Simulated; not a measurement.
Ladder of methods for the work function of the (111) face of fcc Rh

Reference value: 5.46 ± 0.09 eV (measured, temperature not stated, our sources range from 5.30 to 5.46; as tabulated in Patra et al. (2017), arXiv:1702.08515).

| level (code) | value (eV) |
|---|---|
| PBE | 5.13 |
| PBEsol | [?] |
| r²SCAN | 5.13 |

Q: Complete the blanks.

A: 
- PBEsol, value (eV): 5.28

Differences against the reference: PBE -0.33 eV, PBEsol -0.18 eV, r²SCAN -0.33 eV.

Closest of the ranked levels: PBEsol (-0.18 eV). Once the reference is moved by up to 0.16 eV (a margin picked here for doubts on the reference and the settings, and for temperature and zero-point motion) and values within 0.033 eV count as equal, the farthest can be r²SCAN (-0.33 eV) or PBE (-0.33 eV).

Computed faces are unreconstructed. Each level is taken at its own relaxed cell. The program's density-functional and Hartree–Fock values are scalar-relativistic unless marked +SOC, with PAW data made under PBE.

Differences are worked out from the printed values.
